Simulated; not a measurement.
**SiH3O (doublet): one geometry, many settings at a displaced geometry (v2)**

Aim: run SiH3O (doublet) at one geometry under a spread of methods and options, and see what each costs and gives.

Program: an electronic-structure code, Gaussian basis. Level of theory: the settings change from run to run. These are calculated values, not measurements.

23 further runs of the same task are left out: 3 for a known fault of the program, 9 that didn't finish, 11 set aside as unsound or not needed.

### 1 The system

The geometry is a PBE0/def2-TZVP stationary point (not a proven minimum) with its atoms shifted at random (size 0.100 Å).

5 atoms, charge 0, spin multiplicity 2.

Atoms are counted from 1 here; the program's logs count them from 0.

Bond lengths: Si1–O2 1.657 Å, Si1–H3 1.407 Å, Si1–H4 1.432 Å, Si1–H5 1.586 Å. Angles: O2–Si1–H3 107.0°, O2–Si1–H4 111.1°, O2–Si1–H5 105.2°, H3–Si1–H4 111.7°, H3–Si1–H5 112.6°, H4–Si1–H5 109.0°.

As a file:

```xyz
5
charge 0, multiplicity 2
Si    0.06436    0.00147    0.52999
O    -0.12653    0.00985   -1.11550
H     1.44832   -0.02269    0.78381
H    -0.56502    1.14010    1.12892
H    -0.66827   -1.31483    1.02604
```

### 2 CCSDT(Q)/B/6-31G

in.yaml

```yaml
crystal:
  periodic: [false, false, false]
  atoms:
    - {symbol: Si, position_ang: [0.064362, 0.001474, 0.529995]}
    - {symbol: O, position_ang: [-0.126529, 0.009850, -1.115496]}
    - {symbol: H, position_ang: [1.448318, -0.022690, 0.783814]}
    - {symbol: H, position_ang: [-0.565024, 1.140104, 1.128918]}
    - {symbol: H, position_ang: [-0.668270, -1.314833, 1.026035]}
basis:
  gaussian: {orbitals: 6-31G}
magnetization: {spin_polarized: true, initial_magnetization: 1}
hamiltonian: {xc: {name: PBE0}}
correlation: {method: ccsdt_q_b, electrons: outside_noble_gas}
```

Run with:

```sh
$ dft run in.yaml --threads 1 --pin off --events-out ev --progress --plain --max-ram 2393MiB
```

What it wrote, cut to the lines that bear on the results:

```text
Functional definition: PBE0
  name "PBE0"
  cite "Adamo & Barone, J. Chem. Phys. 110, 6158 (1999) doi:10.1063/1.478522"
  cite "Perdew, Burke & Ernzerhof, Phys. Rev. Lett. 77, 3865 (1996) doi:10.1103/PhysRevLett.77.3865"
  parent pbe
[...]
582 factors; integrals over basis functions are off by at most 5.5e-8 eV
[...]
mean field -9963.52416938 eV, -366.1527597055 hartree, gradient 2.6e-6 eV, S^2 0.753998; 4 other end points of the search recorded, 0 dependent functions left out
6 core orbitals not correlated: weight in the atoms' cores, before any rotation towards them, 1.000 or more for the frozen orbitals, at most 0.000 for the correlated occupied ones
reference -9942.65720222 eV, -365.3859128065 hartree; 7, 6 occupied and 15, 16 virtual orbitals, 582 factors
second order -4.18011225 eV of doubles, -0.26702011 eV of singles
cycle   1  -4.56858497 eV  change   -1.3e-1 eV  update   7.6e-2
[...]
cycle  32  -4.94823855 eV  change   -2.2e-7 eV  update   1.4e-6
perturbative correction -0.01021456 eV, -0.0003753782 hartree
Total energy: -9947.61565534 eV, -365.5681325975 hartree
```

Wall time 9.5 s (1 thread of Arm Neoverse V2, shared host).

From the report: ⟨S²⟩ of the determinant 0.754 (pure doublet: 0.75); correlation -4.9585 eV; T1 0.015; largest double amplitude 0.04. The orbitals are Kohn-Sham ones, so correlation energy and T1 don't compare with those on Hartree-Fock orbitals.

### 3 CCSD on UHF/cc-pVDZ

in.yaml: that of step 2 with these lines changed.

```diff
@@ -9,5 +9,4 @@
 basis:
-  gaussian: {orbitals: 6-31G}
+  gaussian: {orbitals: cc-pVDZ}
 magnetization: {spin_polarized: true, initial_magnetization: 1}
-hamiltonian: {xc: {name: PBE0}}
-correlation: {method: ccsdt_q_b, electrons: outside_noble_gas}
+correlation: {method: ccsd, electrons: outside_noble_gas}
```

Launched as before.

What it wrote, cut to the lines that bear on the results:

```text
Functional definition: HF
  name "HF"
  cite "Fock, Z. Phys. 61, 126 (1930) doi:10.1007/BF01340294"
  parent pbe
[...]
440 factors; integrals over basis functions are off by at most 1.2e-3 eV
[...]
mean field -9945.92863734 eV, -365.5061358295 hartree, gradient 4.7e-6 eV, S^2 0.756262; 7 other end points of the search recorded, 0 dependent functions left out
determinant -9945.92863734 eV, -365.5061358295 hartree, with singles and doubles -9953.52159918 eV, -365.7851720306 hartree
determinant -9945.88061518 eV, -365.5043710479 hartree, with singles and doubles -9953.45973573 eV, -365.7828985909 hartree
determinant -9943.81260925 eV, -365.4283732316 hartree, with singles and doubles -9951.42555679 eV, -365.7081438934 hartree
determinant -9945.92863734 eV, -365.5061358295 hartree, with singles and doubles -9953.52394743 eV, -365.7852583273 hartree
determinant -9945.88061518 eV, -365.5043710479 hartree, with singles and doubles -9953.46080662 eV, -365.7829379452 hartree
6 core orbitals not correlated: weight in the atoms' cores, before any rotation towards them, 1.000 or more for the frozen orbitals, at most 0.000 for the correlated occupied ones
reference -9945.92863734 eV, -365.5061358295 hartree; 7, 6 occupied and 34, 35 virtual orbitals, 440 factors
second order -6.60760659 eV of doubles, -0.00000000 eV of singles
cycle   1  -7.59531036 eV  change   -2.6e-7 eV  update   3.5e-6
Total energy: -9953.52394769 eV, -365.7852583369 hartree
```

Run time: 4.8 s. Hardware: 1 thread of Arm Neoverse V2, shared host.

From the report: ⟨S²⟩ of the determinant 0.756 (pure doublet: 0.75); correlation -7.5953 eV; T1 0.023; largest double amplitude 0.03.

### 4 CCSD on ROHF/6-31G

in.yaml: that of step 3 with these lines changed.

```diff
@@ -9,4 +9,4 @@
 basis:
-  gaussian: {orbitals: cc-pVDZ}
-magnetization: {spin_polarized: true, initial_magnetization: 1}
+  gaussian: {orbitals: 6-31G}
+magnetization: {spin_polarized: false, initial_magnetization: 1}
 correlation: {method: ccsd, electrons: outside_noble_gas}
```

Launched as before.

What it wrote, cut to the lines that bear on the results:

```text
Functional definition: HF
  name "HF"
  cite "Fock, Z. Phys. 61, 126 (1930) doi:10.1007/BF01340294"
  parent pbe
[...]
311 factors; integrals over basis functions are off by at most 1.7e-4 eV
[...]
mean field -9943.02916599 eV, -365.3995822229 hartree, gradient 2.1e-6 eV, S^2 0.750000; 9 other end points of the search recorded, 0 dependent functions left out
[...]
determinant -9943.02916599 eV, -365.3995822229 hartree, with singles and doubles -9947.56561460 eV, -365.5662936344 hartree
determinant -9942.98482762 eV, -365.3979528178 hartree, with singles and doubles -9947.50473193 eV, -365.5640562377 hartree
determinant -9940.94763517 eV, -365.3230873763 hartree, with singles and doubles -9945.45871913 eV, -365.4888666541 hartree
determinant -9943.02916599 eV, -365.3995822229 hartree, with singles and doubles -9947.56888474 eV, -365.5664138099 hartree
determinant -9942.98482762 eV, -365.3979528178 hartree, with singles and doubles -9947.50539320 eV, -365.5640805388 hartree
6 core orbitals not correlated: weight in the atoms' cores, before any rotation towards them, 1.000 or more for the frozen orbitals, at most 0.000 for the correlated occupied ones
reference -9943.02916599 eV, -365.3995822229 hartree; 7, 6 occupied and 15, 16 virtual orbitals, 311 factors
second order -3.81576935 eV of doubles, -0.01932187 eV of singles
cycle   1  -4.53972006 eV  change   -1.3e-6 eV  update   4.5e-6
Total energy: -9947.56888605 eV, -365.5664138579 hartree
```

Run time: 1.3 s. Hardware: 1 thread of Arm Neoverse V2, shared host.

From the report: correlation -4.5397 eV; T1 0.034; largest double amplitude 0.03.

### 5 The runs in one table

Where basis and cores are those of an earlier UCCSDT(Q)/cc-pVDZ run (-9953.6987 eV), and the state is the same kind, the miss against it is given.

| level | correlated | functions | energy (eV) | from UCCSDT(Q) (meV) | time |
| --- | --- | --- | --- | --- | --- |
| CCSDT(Q)/B/6-31G (on PBE0 orbitals) | outside noble gas | 28 | -9947.6157 |  | 9.5 s |
| CCSD on UHF/cc-pVDZ | outside noble gas | 47 | -9953.5239 | 174.7 | 4.8 s |
| CCSD on ROHF/6-31G | outside noble gas | 28 | -9947.5689 |  | 1.3 s |

### 6 What came out

| quantity | value |
| --- | --- |
| runs | 3 |
| quickest | CCSD on ROHF/6-31G, 1.3 s |
| slowest | CCSDT(Q)/B/6-31G (on PBE0 orbitals), 9.5 s |

What this shows: Total energies in different bases, with other cores or another treatment of relativity can't be set against each other. CCSDT(Q)/B/6-31G (on PBE0 orbitals) took 8 times as long as CCSD on ROHF/6-31G; the jobs differ in more than the method.
